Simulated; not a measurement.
Equilibrium lattice constant a of some III–V compounds

Method: r²SCAN-D4 (plane waves, PAW). References are measured values corrected to a static lattice.

Values in Å.

```json
[
 {"solid": "zinc-blende BP", "reference": "4.525", "r²SCAN-D4": "4.521", "error (%)": "-0.09"},
 {"solid": "zinc-blende InAs", "reference": "6.047", "r²SCAN-D4": "6.088", "error (%)": "+0.68"},
 {"solid": "zinc-blende InP", "reference": "5.858", "r²SCAN-D4": "5.888", "error (%)": "+0.51"},
 {"solid": "cubic BN", "reference": "3.593", "r²SCAN-D4": "3.603", "error (%)": "+0.28"},
 {"solid": "zinc-blende GaAs", "reference": "5.64", "r²SCAN-D4": "5.644", "error (%)": "+0.07"},
 {"solid": "zinc-blende InSb", "reference": "6.468", "r²SCAN-D4": "6.532", "error (%)": "+0.99"},
 {"solid": "zinc-blende GaP", "reference": "5.439", "r²SCAN-D4": "5.430", "error (%)": "-0.17"}
]
```

Over these 7 solids the mean error is +0.33 %, the mean absolute error 0.40 % (median 0.28 %), and the worst case zinc-blende InSb at +0.99 %; the value is too high in 5 of 7 cases.

All these references are brought to a static lattice.

Spin–orbit coupling is left out, also for the solids with elements from indium on (zinc-blende InAs, zinc-blende InP, zinc-blende InSb); its size isn't shown.

Differences are worked out from the printed values.

Caveats: the gap of zinc-blende InSb is only about 0.09 eV on the k-mesh of this run, which was smeared by 0.05 eV. The program's density-functional and Hartree–Fock values are scalar-relativistic unless marked +SOC, with PAW data made under PBE.

Not in this set, of the III–V compounds with a reference value in our tables and a result at some level: 4 for a reference at room or unstated temperature (zinc-blende BAs, wurtzite GaN, zinc-blende GaN, zinc-blende GaSb); 3 for no value at r²SCAN-D4 (not run, a failed fit, an unstable or unbound cell, or a value held back for tests); 1 for a high-temperature or high-pressure phase (wurtzite BN). These can be a level's worst cases. At least 3 more with a reference value are held back for tests. Layered and molecular crystals are counted apart.

References as tabulated in Mejia-Rodriguez and Trickey (2018), arXiv:1807.09216; Goldzak et al. (2022), arXiv:2208.04865.
